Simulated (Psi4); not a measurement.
**PH3 (phosphine): wB97M-V/aug-cc-pVTZ**

What is the energy change on altering one bond length of PH3 (phosphine) at wB97M-V/aug-cc-pVTZ? 

The calculation is run with Psi4 1.11.

1 further run of the same task is left out (it didn't finish).

**The experiment to reproduce.**

NIST CCCBDB quotes, for the gas: dipole moment 0.58 D.

The runs below are set against these values where they give the same quantity.

## Step 1: Starting point

PH3: 4 atoms, total charge 0, spin state singlet. As SMILES, `P`. The coordinates come from a PBE0-D4/def2-TZVP relaxation.

Bond lengths: P1–H2 1.420 Å, P1–H3 1.420 Å, P1–H4 1.420 Å. Angles: H2–P1–H3 93.1°, H2–P1–H4 93.1°, H3–P1–H4 93.1°.

## Step 2: A single-point energy at wB97M-V/aug-cc-pVTZ

input.json reads:

```json
{
 "schema_name": "qcschema_input",
 "schema_version": 1,
 "molecule": {
  "schema_name": "qcschema_molecule",
  "schema_version": 2,
  "symbols": ["P", "H", "H", "H"],
  "geometry": [0.65384524, -0.61699558, -0.62890085, 1.19222821, -0.06425069, 1.94074873, -1.90011962, -1.25288842, -0.10809233, 0.05423514, 1.93413469, -1.20356657],
  "molecular_charge": 0,
  "molecular_multiplicity": 1,
  "fix_symmetry": "c1",
  "fix_com": true,
  "fix_orientation": true
 },
 "driver": "energy",
 "model": {
  "method": "wb97m-v",
  "basis": "aug-cc-pVTZ"
 },
 "keywords": {
  "puream": true,
  "e_convergence": 1e-09,
  "d_convergence": 1e-08,
  "scf_type": "pk",
  "dft_radial_points": 99,
  "dft_spherical_points": 590
 }
}
```

The run is started by

```console
$ psi4 --qcschema input.json -n 1 --memory 1600MB
```

stdout:

```text
[...]
  Running in c1 symmetry.
[...]
  Nuclear repulsion =   17.542621848700300
[...]
  Multiplicity = 1
[...]
  Nalpha       = 9
  Nbeta        = 9
[...]
    Number of basis functions: 119
[...]
   @RKS iter   1:  -343.08405921770992   -3.16405e-01   2.24685e-03 DIIS/ADIIS
[...]
   @RKS iter   9:  -343.11941445853722   -9.20863e-12   3.07802e-09 DIIS
[...]
    Orbital Energies [Eh]
    ---------------------
    Doubly Occupied:
       1A    -77.386763     2A     -6.723530     3A     -4.835830
       4A     -4.835830     5A     -4.832136     6A     -0.762130
       7A     -0.478990     8A     -0.478956     9A     -0.370897
[...]
  @RKS Final Energy:  -343.11941445853722
   => Energetics <=
    Nuclear Repulsion Energy =             17.5426218487002998
    One-Electron Energy =                -508.4408397609507801
    Two-Electron Energy =                 166.0989805900165663
    DFT Exchange-Correlation Energy =     -18.3955266518990044
    Empirical Dispersion Energy =           0.0000000000000000
    VV10 Nonlocal Energy =                  0.0753495155957060
    Total Energy =                       -343.1194144585372214
[...]
 Multipole Moments:
 ------------------------------------------------------------------------------------
     Multipole            Electronic (a.u.)      Nuclear  (a.u.)        Total (a.u.)
 ------------------------------------------------------------------------------------
 L = 1.  Multiply by 2.5417464519 to convert [e a0] to [Debye]
 Dipole X            :         -9.2857246            9.1540223           -0.1317023
 Dipole Y            :          8.7622573           -8.6379381            0.1243191
 Dipole Z            :          8.9310521           -8.8044229            0.1266292
 Magnitude           :                                                    0.2209880
[...]
```

The result, in JSON:

```text
{
 "driver": "energy",
 "model": {
  "method": "wb97m-v",
  "basis": "aug-cc-pVTZ"
 },
 "success": true,
 "return_result": -343.1194144585372,
 "properties": {
  "calcinfo_nbasis": 119,
  "calcinfo_nmo": 119,
  "calcinfo_nalpha": 9,
  "calcinfo_nbeta": 9,
  "calcinfo_natom": 4,
  "nuclear_repulsion_energy": 17.5426218487003,
  "return_energy": -343.1194144585372,
  "scf_one_electron_energy": -508.4408397609508,
  "scf_two_electron_energy": 166.09898059001657,
  "scf_vv10_energy": 0.07534951559570599,
  "scf_xc_energy": -18.395526651899004,
  "scf_dipole_moment": [-0.13170226386763595, 0.12431914327335924, 0.12662916444989136],
  "scf_total_energy": -343.1194144585372,
  "scf_iterations": 9
 }
}
```

Run time: 83 s. Hardware: 1 thread of Intel Xeon Platinum 8259CL at 2.50GHz (Skylake/Cascade Lake), shared host; peak memory 1.1 GiB.

## Step 3: The distorted shape at the same level

job.py reads:

```python
import psi4

psi4.set_memory('1600 MB')
psi4.set_num_threads(1)
psi4.core.set_output_file('run.log', False)

m = psi4.geometry("""
0 1
P      0.504648    -1.001493    -0.180752
H      0.789548    -0.708993     1.179048
H     -0.846852    -1.337993     0.094848
H      0.028700     1.023500    -0.636900
symmetry c1
""")

options = {'basis': 'aug-cc-pVTZ', 'puream': True, 'e_convergence': 1e-09, 'd_convergence': 1e-08, 'scf_type': 'pk', 'dft_radial_points': 99, 'dft_spherical_points': 590}
psi4.set_options(options)

E, wfn = psi4.energy("wb97m-v", return_wfn=True)
print(f'wb97m-v energy: {E:.10f} Eh')
```

The run is started by

```console
$ python job.py
```

run.log:

```text
[...]
  Running in c1 symmetry.
[...]
  Nuclear repulsion =   15.569137306333705
[...]
  Multiplicity = 1
[...]
  Nalpha       = 9
  Nbeta        = 9
[...]
    Number of basis functions: 119
[...]
   @RKS iter   1:  -342.98708240545199   -4.31884e-01   2.39500e-03 DIIS/ADIIS
[...]
   @RKS iter  10:  -343.04260023086306   -5.07043e-11   7.09520e-09 DIIS
[...]
    Orbital Energies [Eh]
    ---------------------
    Doubly Occupied:
       1A    -77.425526     2A     -6.756205     3A     -4.869878
       4A     -4.867698     5A     -4.864683     6A     -0.750253
       7A     -0.490373     8A     -0.417836     9A     -0.365755
[...]
  @RKS Final Energy:  -343.04260023086306
   => Energetics <=
    Nuclear Repulsion Energy =             15.5691373063337046
    One-Electron Energy =                -504.1871693106284056
    Two-Electron Energy =                 163.8022155264216622
    DFT Exchange-Correlation Energy =     -18.3021646186028804
    Empirical Dispersion Energy =           0.0000000000000000
    VV10 Nonlocal Energy =                  0.0753808656129338
    Total Energy =                       -343.0426002308630018
[...]
 Multipole Moments:
 ------------------------------------------------------------------------------------
     Multipole            Electronic (a.u.)      Nuclear  (a.u.)        Total (a.u.)
 ------------------------------------------------------------------------------------
 L = 1.  Multiply by 2.5417464519 to convert [e a0] to [Debye]
 Dipole X            :          1.2998887           -1.3595593           -0.0596706
 Dipole Y            :         -1.9965564            1.7459926           -0.2505637
 Dipole Z            :         -0.8039793            1.0393602            0.2353809
 Magnitude           :                                                    0.3489225
[...]
```

The script printed:

```text
wb97m-v energy: -343.0426002309 Eh
```

It took 89 s on 1 thread of Intel Xeon Platinum 8259CL at 2.50GHz (Skylake/Cascade Lake), shared host; peak memory 1.1 GiB.

## Step 4: What came out

At wB97M-V/aug-cc-pVTZ:

| quantity | value |
| --- | --- |
| first shape: total energy | -343.11941 Eh |
| first shape: dipole moment | 0.56 D |
| first shape: HOMO energy | -10.09 eV |
| first shape: LUMO energy | 0.32 eV |
| first shape: HOMO–LUMO gap | 10.41 eV |
| distorted shape: total energy | -343.04260 Eh |
| distorted shape: dipole moment | 0.89 D |
| distorted shape: HOMO energy | -9.95 eV |
| distorted shape: LUMO energy | -0.56 eV |
| distorted shape: HOMO–LUMO gap | 9.40 eV |
| energy change with the P1–H4 bond stretched from 1.420 to 2.130 Å | 2.090 eV |

With the P1–H4 bond stretched from 1.420 to 2.130 Å the energy rises by 2.09 eV (202 kJ/mol). The first shape isn't relaxed at this level, so the change isn't measured from a minimum. Experiment gives 0.58 D for the dipole moment (NIST CCCBDB), so the computed value is 0.02 D (3 %) too low.
